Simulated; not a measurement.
One crystal and one scan (energy against volume) at two levels, PBEsol (plane waves to 420 eV, PAW, scalar-relativistic) and PBE (plane waves to 420 eV, PAW, scalar-relativistic), each from its own relaxed cell and on its own mesh. The cell shown is that of PBEsol.

MgO (rock salt)

```
MgO
1.0
    0.00000     2.10706     2.10706
    2.10706     0.00000     2.10706
    2.10706     2.10706     0.00000
Mg O
1 1
Direct
  0.00000   0.00000   0.00000
  0.50000   0.50000   0.50000
```

This relaxed cell (volume V₀) is scaled evenly in all directions, its shape held. Symmetry pins the atoms to their sites.

E stands for the smeared free energy. MgO was relaxed with its symmetry unable to fall. The relaxation of MgO began in P3_121 and ended in this group. Percentages come from the unrounded values. Both scans cover V/V₀ from 0.840 to 1.160.

Results of PBEsol:

Lattice constant a (Å): 4.214
Pressure at the smallest volume (GPa): 39.4
Energy cost of the largest compression (meV/atom): 158.4
Energy cost of the largest expansion (meV/atom): 91.2
Bulk modulus B₀ (third-order Birch-Murnaghan fit) (GPa): 157.4
Pressure for 5 % compression (fit) (GPa): 9.0

**Question.** Estimate the PBE values.

**Answer.** 
```csv
quantity,PBE,PBEsol − PBE
Lattice constant a (Å),4.254,-0.040 (-0.9 %)
Pressure at the smallest volume (GPa),37.2,+2.2 (+5.8 %)
Energy cost of the largest compression (meV/atom),154.0,+4.4 (+2.9 %)
Energy cost of the largest expansion (meV/atom),89.0,+2.2 (+2.5 %)
Bulk modulus B₀ (third-order Birch-Murnaghan fit) (GPa),149.0,+8.4 (+5.6 %)
Pressure for 5 % compression (fit) (GPa),8.5,+0.5 (+6 %)
```

PBEsol gives the higher value for: pressure at the smallest volume; energy cost of the largest compression; energy cost of the largest expansion; bulk modulus B₀; pressure for 5 % compression. PBEsol gives the lower value for: lattice constant a. For the lattice constant a the reference is 4.189 Å (measured, corrected to the static lattice; as given in Daniel Mejia-Rodriguez, S. B. Trickey, Physical Review B (2018), arXiv:1807.09216): PBEsol lies nearer. For the bulk modulus B₀ the reference is 169.8 GPa (measured, corrected to the static lattice; as given in Daniel Mejia-Rodriguez, S. B. Trickey, Physical Review B (2018), arXiv:1807.09216): both lie below it, PBEsol nearer. Neither level is exact: the differences show how much the result hangs on the functional.

(A scan under strain: stresses follow from slopes of the energy per volume, elastic moduli from its curvatures.)
